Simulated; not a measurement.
Band gap of fluorite CdF2 at the measured cell as the share of exact exchange is varied in the screened HSE06 form (plane-wave PAW, no spin–orbit coupling; the standard share is 25 %).

```
exact exchange (%)  gap (eV)
------------------  --------
5                       3.51
20                      4.77
40                      6.55
60                      8.41
```

Task: Fit a straight line to the open gaps and predict the gap at 10 % exact exchange.

Result: With x the share in % and y the gap in eV: means 31.2 and 5.810; Σ(Δx Δy) = 153, Σ(Δx²) = 1720, so the slope is 0.0892 eV per %. At x = 10: 5.810 + 0.0892 × (10 − 31.2) = 3.92 eV. The run gives 3.92 eV.

The reference gap, 7.8 eV (measured, temperature not stated, not corrected to a static lattice, indirect W–Γ; as tabulated in Cappellini et al. (2013), arXiv:1302.2571), is met at about 53 %; that share is tuned to the measurement and also absorbs what the calculation leaves out.
